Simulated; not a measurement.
**CH2B (quartet): wB97M-V, B2PLYP over vertical spin and charge gaps, def2-QZVPP**

How well do these functionals follow the top wave-function level for CH2B (quartet) over vertical spin and charge gaps?

Computed with an electronic-structure code, Gaussian basis. Level: def2-QZVPP, all electrons in the functionals, frozen cores in the correlation of double hybrids and RPA.

The runs, in order: wB97M-V, B2PLYP, at charge 0, quartet; charge 0, doublet; charge 0, sextet; charge 1, triplet; charge 1, quintet.

### Step 1. The geometry

The geometry is a PBE0/def2-TZVP stationary point (not a proven minimum).

4 atoms, charge 0, spin multiplicity 4.

Atoms are counted from 1 here; the program's logs count them from 0.

Bond lengths: B1–C2 1.527 Å, B1–H3 1.203 Å, C2–H4 1.092 Å. Angles: C2–B1–H3 121.6°, B1–C2–H4 134.8°.

No dispersion term is added; wB97M-V holds VV10 nonlocal correlation.

The geometry shown and the zero of energy belong to the point charge 0, quartet. The yardstick, UCCSD(T), and other wave-function levels (R restricted, U unrestricted, valence and pair active spaces) come from earlier runs.

### Step 2. wB97M-V, charge 0, quartet

Contents of in.yaml:

```yaml
crystal:
  periodic: [false, false, false]
  atoms:
    - {symbol: B, position_ang: [0.000000, -0.104832, 0.802428]}
    - {symbol: C, position_ang: [0.000000, -0.044574, -0.723222]}
    - {symbol: H, position_ang: [0.000000, 0.894880, 1.472485]}
    - {symbol: H, position_ang: [0.000000, 0.760676, -1.461216]}
basis:
  gaussian: {orbitals: "def2-QZVPP.json"}
magnetization: {spin_polarized: true, initial_magnetization: 3}
hamiltonian: {xc: {name: wB97M-V}}
output: {orbitals: {seedname: orbitals}}
```

On the command line:

```
$ dft run in.yaml --threads 1 --pin off --events-out ev --progress --plain --max-ram 2393MiB
```

Standard output:

```text
Functional definition: wB97M-V
  name "wB97M-V"
  cite "Mardirossian & Head-Gordon, J. Chem. Phys. 144, 214110 (2016) doi:10.1063/1.4952647"
  cite "Becke, J. Chem. Phys. 107, 8554 (1997) doi:10.1063/1.475007"
  cite "Vydrov & Van Voorhis, J. Chem. Phys. 133, 244103 (2010) doi:10.1063/1.3521275"
  # Of w^i u^j: cxij and so on, Table III.
  parameter omega = 0.3/bohr
  parameter cx = 0.15
  parameter cx01 = 1.007
  parameter cx10 = 0.259
  parameter css00 = 0.443
  parameter css04 = -1.437
  parameter css10 = -4.535
  parameter css20 = -3.390
  parameter css43 = 4.278
  parameter cos00 = 1.000
  parameter cos10 = 1.358
  parameter cos20 = 2.924
  parameter cos21 = -8.812
  parameter cos60 = -1.390
  parameter cos61 = 9.142
  parameter b = 6.0
  parameter c = 0.01
  gx(w, u) = 1 - cx + cx01*u + cx10*w
  gss(w, u) = css00 + css04*u^4 + css10*w + css20*w^2 + css43*w^4*u^3
  gos(w, u) = cos00 + cos10*w + (cos20 + cos21*u)*w^2 + (cos60 + cos61*u)*w^6
  exchange = spin_sum(e_x_unif_sr(omega)*gx(b97_w, b97_u_x)) + cx*exact_x_sr(omega) + exact_x_lr(omega)
  correlation = spin_sum(e_c_pw_mod_same_spin*gss(b97_w, b97_u_same))
      + integral(e_c_pw_mod_opposite_spin*gos(b97_w_opposite, b97_u_opposite)) + vv10(b, c)
492 factors; their error is unknown
153 factors; integrals over basis functions are off by at most 2.0e-5 eV
mean field evaluation 1: about -1738.0671 eV, gradient 1.3e1 eV
mean field evaluation 2: about -1738.8536 eV, gradient 6.2e0 eV
mean field evaluation 4: about -1739.0880 eV, gradient 5.0e-1 eV
mean field evaluation 8: about -1739.0927 eV, gradient 1.3e-1 eV
mean field evaluation 16: about -1739.0928 eV, gradient 3.9e-5 eV
mean field -1739.09282189 eV, -63.9104824051 hartree, gradient 3.9e-5 eV, S^2 3.753164; 0 other end points of the search recorded, 0 dependent functions left out
reference -1739.09286744 eV, -63.9104840788 hartree; 8, 5 occupied and 166, 169 virtual orbitals, 492 factors
Total energy: -1739.09286744 eV, -63.9104840788 hartree
```

Wall time 10 s (1 thread of Arm Neoverse V2, shared host); peak memory 0.3 GiB.

From the report: ⟨S²⟩ of the determinant 3.753 (pure quartet: 3.75).

### Step 3. wB97M-V, charge 0, doublet

Edit in.yaml of step 2 so:

```diff
@@ -9,3 +9,3 @@
   gaussian: {orbitals: "def2-QZVPP.json"}
-magnetization: {spin_polarized: true, initial_magnetization: 3}
+magnetization: {spin_polarized: true, initial_magnetization: 1}
 hamiltonian: {xc: {name: wB97M-V}}
```

Same command.

Standard output:

```text
Functional definition: wB97M-V
  name "wB97M-V"
  cite "Mardirossian & Head-Gordon, J. Chem. Phys. 144, 214110 (2016) doi:10.1063/1.4952647"
  cite "Becke, J. Chem. Phys. 107, 8554 (1997) doi:10.1063/1.475007"
  cite "Vydrov & Van Voorhis, J. Chem. Phys. 133, 244103 (2010) doi:10.1063/1.3521275"
  # Of w^i u^j: cxij and so on, Table III.
  parameter omega = 0.3/bohr
  parameter cx = 0.15
  parameter cx01 = 1.007
  parameter cx10 = 0.259
  parameter css00 = 0.443
  parameter css04 = -1.437
  parameter css10 = -4.535
  parameter css20 = -3.390
  parameter css43 = 4.278
  parameter cos00 = 1.000
  parameter cos10 = 1.358
  parameter cos20 = 2.924
  parameter cos21 = -8.812
  parameter cos60 = -1.390
  parameter cos61 = 9.142
  parameter b = 6.0
  parameter c = 0.01
  gx(w, u) = 1 - cx + cx01*u + cx10*w
  gss(w, u) = css00 + css04*u^4 + css10*w + css20*w^2 + css43*w^4*u^3
  gos(w, u) = cos00 + cos10*w + (cos20 + cos21*u)*w^2 + (cos60 + cos61*u)*w^6
  exchange = spin_sum(e_x_unif_sr(omega)*gx(b97_w, b97_u_x)) + cx*exact_x_sr(omega) + exact_x_lr(omega)
  correlation = spin_sum(e_c_pw_mod_same_spin*gss(b97_w, b97_u_same))
      + integral(e_c_pw_mod_opposite_spin*gos(b97_w_opposite, b97_u_opposite)) + vv10(b, c)
492 factors; their error is unknown
153 factors; integrals over basis functions are off by at most 2.0e-5 eV
mean field evaluation 1: about -1736.4635 eV, gradient 2.4e1 eV
mean field evaluation 2: about -1735.0471 eV, gradient 2.9e1 eV
mean field evaluation 4: about -1739.6807 eV, gradient 9.5e-1 eV
mean field evaluation 8: about -1739.6951 eV, gradient 6.9e-2 eV
mean field evaluation 16: about -1739.6941 eV, gradient 1.9e-3 eV
mean field evaluation 32: about -1739.7778 eV, gradient 2.1e-1 eV
mean field -1739.78202136 eV, -63.9358100185 hartree, gradient 7.2e-6 eV, S^2 1.173330; 4 other end points of the search recorded, 0 dependent functions left out
reference -1739.78206671 eV, -63.9358116851 hartree; 7, 6 occupied and 167, 168 virtual orbitals, 492 factors
Total energy: -1739.78206671 eV, -63.9358116851 hartree
```

It took 41 s on 1 thread of Arm Neoverse V2, shared host; peak memory 0.43 GiB.

From the report: ⟨S²⟩ of the determinant 1.173 (pure doublet: 0.75).

From charge 0, quartet: -15.9 kcal/mol.

### Step 4. wB97M-V, charge 0, sextet

Edit in.yaml of step 3 so:

```diff
@@ -9,3 +9,3 @@
   gaussian: {orbitals: "def2-QZVPP.json"}
-magnetization: {spin_polarized: true, initial_magnetization: 1}
+magnetization: {spin_polarized: true, initial_magnetization: 5}
 hamiltonian: {xc: {name: wB97M-V}}
```

The command is unchanged.

Standard output:

```text
Functional definition: wB97M-V
  name "wB97M-V"
  cite "Mardirossian & Head-Gordon, J. Chem. Phys. 144, 214110 (2016) doi:10.1063/1.4952647"
  cite "Becke, J. Chem. Phys. 107, 8554 (1997) doi:10.1063/1.475007"
  cite "Vydrov & Van Voorhis, J. Chem. Phys. 133, 244103 (2010) doi:10.1063/1.3521275"
  # Of w^i u^j: cxij and so on, Table III.
  parameter omega = 0.3/bohr
  parameter cx = 0.15
  parameter cx01 = 1.007
  parameter cx10 = 0.259
  parameter css00 = 0.443
  parameter css04 = -1.437
  parameter css10 = -4.535
  parameter css20 = -3.390
  parameter css43 = 4.278
  parameter cos00 = 1.000
  parameter cos10 = 1.358
  parameter cos20 = 2.924
  parameter cos21 = -8.812
  parameter cos60 = -1.390
  parameter cos61 = 9.142
  parameter b = 6.0
  parameter c = 0.01
  gx(w, u) = 1 - cx + cx01*u + cx10*w
  gss(w, u) = css00 + css04*u^4 + css10*w + css20*w^2 + css43*w^4*u^3
  gos(w, u) = cos00 + cos10*w + (cos20 + cos21*u)*w^2 + (cos60 + cos61*u)*w^6
  exchange = spin_sum(e_x_unif_sr(omega)*gx(b97_w, b97_u_x)) + cx*exact_x_sr(omega) + exact_x_lr(omega)
  correlation = spin_sum(e_c_pw_mod_same_spin*gss(b97_w, b97_u_same))
      + integral(e_c_pw_mod_opposite_spin*gos(b97_w_opposite, b97_u_opposite)) + vv10(b, c)
492 factors; their error is unknown
153 factors; integrals over basis functions are off by at most 2.0e-5 eV
mean field evaluation 1: about -1730.6597 eV, gradient 1.2e1 eV
mean field evaluation 2: about -1731.4864 eV, gradient 5.4e0 eV
mean field evaluation 4: about -1731.7230 eV, gradient 6.8e-1 eV
mean field evaluation 8: about -1731.7513 eV, gradient 1.5e-1 eV
mean field evaluation 16: about -1731.7517 eV, gradient 3.2e-4 eV
mean field -1731.75171607 eV, -63.6407017422 hartree, gradient 5.2e-5 eV, S^2 8.754517; 0 other end points of the search recorded, 0 dependent functions left out
reference -1731.75176028 eV, -63.6407033668 hartree; 9, 4 occupied and 165, 170 virtual orbitals, 492 factors
Total energy: -1731.75176028 eV, -63.6407033668 hartree
```

It took 9.5 s on 1 thread of Arm Neoverse V2, shared host; peak memory 0.3 GiB.

From the report: ⟨S²⟩ of the determinant 8.755 (pure sextet: 8.75).

From charge 0, quartet: +169.3 kcal/mol.

### Step 5. wB97M-V, charge 1, triplet

Edit in.yaml of step 4 so:

```diff
@@ -9,3 +9,4 @@
   gaussian: {orbitals: "def2-QZVPP.json"}
-magnetization: {spin_polarized: true, initial_magnetization: 5}
+total_charge: 1
+magnetization: {spin_polarized: true, initial_magnetization: 2}
 hamiltonian: {xc: {name: wB97M-V}}
```

Same command.

Standard output:

```text
Functional definition: wB97M-V
  name "wB97M-V"
  cite "Mardirossian & Head-Gordon, J. Chem. Phys. 144, 214110 (2016) doi:10.1063/1.4952647"
  cite "Becke, J. Chem. Phys. 107, 8554 (1997) doi:10.1063/1.475007"
  cite "Vydrov & Van Voorhis, J. Chem. Phys. 133, 244103 (2010) doi:10.1063/1.3521275"
  # Of w^i u^j: cxij and so on, Table III.
  parameter omega = 0.3/bohr
  parameter cx = 0.15
  parameter cx01 = 1.007
  parameter cx10 = 0.259
  parameter css00 = 0.443
  parameter css04 = -1.437
  parameter css10 = -4.535
  parameter css20 = -3.390
  parameter css43 = 4.278
  parameter cos00 = 1.000
  parameter cos10 = 1.358
  parameter cos20 = 2.924
  parameter cos21 = -8.812
  parameter cos60 = -1.390
  parameter cos61 = 9.142
  parameter b = 6.0
  parameter c = 0.01
  gx(w, u) = 1 - cx + cx01*u + cx10*w
  gss(w, u) = css00 + css04*u^4 + css10*w + css20*w^2 + css43*w^4*u^3
  gos(w, u) = cos00 + cos10*w + (cos20 + cos21*u)*w^2 + (cos60 + cos61*u)*w^6
  exchange = spin_sum(e_x_unif_sr(omega)*gx(b97_w, b97_u_x)) + cx*exact_x_sr(omega) + exact_x_lr(omega)
  correlation = spin_sum(e_c_pw_mod_same_spin*gss(b97_w, b97_u_same))
      + integral(e_c_pw_mod_opposite_spin*gos(b97_w_opposite, b97_u_opposite)) + vv10(b, c)
492 factors; their error is unknown
153 factors; integrals over basis functions are off by at most 2.0e-5 eV
mean field evaluation 1: about -1727.6272 eV, gradient 2.5e1 eV
mean field evaluation 2: about -1728.9411 eV, gradient 1.9e1 eV
mean field evaluation 4: about -1730.9528 eV, gradient 6.3e-1 eV
mean field evaluation 8: about -1730.9598 eV, gradient 1.5e-1 eV
mean field evaluation 16: about -1730.9600 eV, gradient 6.9e-4 eV
mean field -1730.95996684 eV, -63.6116054944 hartree, gradient 6.1e-5 eV, S^2 2.011704; 0 other end points of the search recorded, 0 dependent functions left out
reference -1730.96000920 eV, -63.6116070514 hartree; 7, 5 occupied and 167, 169 virtual orbitals, 492 factors
Total energy: -1730.96000920 eV, -63.6116070514 hartree
```

Wall time 9 s (1 thread of Arm Neoverse V2, shared host); peak memory 0.3 GiB.

From the report: ⟨S²⟩ of the determinant 2.012 (pure triplet: 2.00).

From charge 0, quartet: +187.5 kcal/mol.

### Step 6. wB97M-V, charge 1, quintet

Edit in.yaml of step 5 so:

```diff
@@ -10,3 +10,3 @@
 total_charge: 1
-magnetization: {spin_polarized: true, initial_magnetization: 2}
+magnetization: {spin_polarized: true, initial_magnetization: 4}
 hamiltonian: {xc: {name: wB97M-V}}
```

Same command.

Standard output:

```text
Functional definition: wB97M-V
  name "wB97M-V"
  cite "Mardirossian & Head-Gordon, J. Chem. Phys. 144, 214110 (2016) doi:10.1063/1.4952647"
  cite "Becke, J. Chem. Phys. 107, 8554 (1997) doi:10.1063/1.475007"
  cite "Vydrov & Van Voorhis, J. Chem. Phys. 133, 244103 (2010) doi:10.1063/1.3521275"
  # Of w^i u^j: cxij and so on, Table III.
  parameter omega = 0.3/bohr
  parameter cx = 0.15
  parameter cx01 = 1.007
  parameter cx10 = 0.259
  parameter css00 = 0.443
  parameter css04 = -1.437
  parameter css10 = -4.535
  parameter css20 = -3.390
  parameter css43 = 4.278
  parameter cos00 = 1.000
  parameter cos10 = 1.358
  parameter cos20 = 2.924
  parameter cos21 = -8.812
  parameter cos60 = -1.390
  parameter cos61 = 9.142
  parameter b = 6.0
  parameter c = 0.01
  gx(w, u) = 1 - cx + cx01*u + cx10*w
  gss(w, u) = css00 + css04*u^4 + css10*w + css20*w^2 + css43*w^4*u^3
  gos(w, u) = cos00 + cos10*w + (cos20 + cos21*u)*w^2 + (cos60 + cos61*u)*w^6
  exchange = spin_sum(e_x_unif_sr(omega)*gx(b97_w, b97_u_x)) + cx*exact_x_sr(omega) + exact_x_lr(omega)
  correlation = spin_sum(e_c_pw_mod_same_spin*gss(b97_w, b97_u_same))
      + integral(e_c_pw_mod_opposite_spin*gos(b97_w_opposite, b97_u_opposite)) + vv10(b, c)
492 factors; their error is unknown
153 factors; integrals over basis functions are off by at most 2.0e-5 eV
mean field evaluation 1: about -1722.6821 eV, gradient 2.3e1 eV
mean field evaluation 2: about -1724.0081 eV, gradient 1.7e1 eV
mean field evaluation 4: about -1725.5491 eV, gradient 5.2e-1 eV
mean field evaluation 8: about -1725.5545 eV, gradient 1.2e-1 eV
mean field evaluation 16: about -1725.5546 eV, gradient 3.2e-4 eV
mean field -1725.55462875 eV, -63.4129629836 hartree, gradient 6.9e-5 eV, S^2 6.004795; 0 other end points of the search recorded, 0 dependent functions left out
reference -1725.55467124 eV, -63.4129645452 hartree; 8, 4 occupied and 166, 170 virtual orbitals, 492 factors
Total energy: -1725.55467124 eV, -63.4129645452 hartree
```

Wall time 8.5 s (1 thread of Arm Neoverse V2, shared host); peak memory 0.3 GiB.

From the report: ⟨S²⟩ of the determinant 6.005 (pure quintet: 6.00).

From charge 0, quartet: +312.2 kcal/mol.

[end of part 1 of 2]
